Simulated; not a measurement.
Zinc-blende GaAs was calculated with r²SCAN (plane waves, PAW).

Total energies, extrapolated to zero smearing (they compare only within this program, potentials and cutoff):

```json
[
 {"system": "zinc-blende GaAs, relaxed", "energy (eV/atom)": "-4327.8792"},
 {"system": "α-phase Ga", "energy (eV/atom)": "-3790.2697"},
 {"system": "rhombohedral A7 As, relaxed to widely spaced layers", "energy (eV/atom)": "-4864.5840"}
]
```

### Question
Work out the formation enthalpy per atom.

### Answer
ΔH_f ≈ ΔE = -4327.8792 − [1 × (-3790.2697) + 1 × (-4864.5840)]/2 = -0.452 eV/atom (0 K, no vibrations). The reference value is -0.37 eV/atom (measured, 298 K, not corrected to a static lattice, our sources range from -0.384 to -0.368; as tabulated in Zhang et al. (2018), doi:10.1038/s41524-018-0065-z), a difference of -0.082 eV/atom.

The PAW data were made under PBE.

Note: the As reference is not arsenic as it is found in nature. Its layers moved far apart in the relaxation (28.4 Å3/atom, well above the measured volume), and it has a gap of 0.63 eV, whereas real grey arsenic is a semimetal. The formation enthalpy rests on this state, so its difference from the measured value can't be put down to the description of GaAs alone.
